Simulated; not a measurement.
A point defect in SiC

These are results of DFT PBE, scalar-relativistic, plane waves, PAW, not measurements. (420 eV cutoff, 2×2×2 k-mesh, shifted by half a step, Gaussian smearing of 0.01 eV, collinear spin in charge 0 alone)

Host crystal, relaxed:

```cif
data_structure
_symmetry_space_group_name_H-M 'P 1'
_symmetry_Int_Tables_number 1
_cell_length_a 3.0941
_cell_length_b 3.0941
_cell_length_c 10.1293
_cell_angle_alpha 90.000
_cell_angle_beta 90.000
_cell_angle_gamma 120.000
_cell_volume 83.98
loop_
_atom_site_label
_atom_site_type_symbol
_atom_site_fract_x
_atom_site_fract_y
_atom_site_fract_z
_atom_site_occupancy
Si1 Si 0.66667 0.33333 0.93784 1
Si2 Si 0.33333 0.66667 0.43784 1
Si3 Si 0.00000 0.00000 0.68790 1
Si4 Si 0.00000 0.00000 0.18790 1
C1 C 0.66667 0.33333 0.74981 1
C2 C 0.33333 0.66667 0.24981 1
C3 C 0.00000 0.00000 0.50045 1
C4 C 0.00000 0.00000 0.00045 1
```

Supercell of 64 atoms, rows in host cell vectors: 1 -2 0; -3 -2 0; 0 0 -1. Atoms relax at the host's cell from a start displaced at random by 0.06 Å near the defect, so other minima may exist. The cell is small, so energies carry finite-size errors of tenths of an eV. The host's Kohn–Sham gap is 2.22 eV. Atoms are taken from and returned to the elements' standard states. Charged cells are corrected for image charges with the computed static dielectric tensor (mean 10.6) and aligned with the host's potential at far atoms (alignment terms reach 0.00 eV). No band-filling term is added, and the Fermi level counts from the host's valence band top.

The defect is a foreign atom on a C site at (0.667, 0.333, 0.750) of the host cell.

```tsv
charge	E_f at the valence band top (eV)	over the neutral state (eV)	moment (μB)	largest move (Å)	atoms near the site
0	2.28	0.00	1.00	0.05	1 Si at 1.93 Å, 3 Si at 1.95 Å
-1	2.62	0.35	0.00	0.03	3 Si at 1.91 Å, 1 Si at 1.93 Å
```

Among the charges computed the stable one is 0 at the valence band top, changing to -1 at 0.35 eV. Other sites of the defect weren't tried.

Q: Which element is it? Judge by the nearest distance in charge 0 and covalent radii.
A. V
B. Pd
C. B
D. S
E. Ga

A: C. The nearest neighbour is Si at 1.93 Å, and the summed covalent radii with Si are 1.95 Å for B, 2.33 Å for Ga, 2.50 Å for Pd, 2.16 Å for S, 2.64 Å for V, so B fits best. Bonds can miss such sums by a tenth of an ångström or more.

Cost: 3 runs of about 28 core-minutes in all, on Intel Xeon Platinum 8259CL (Skylake/Cascade Lake) (shared hosts).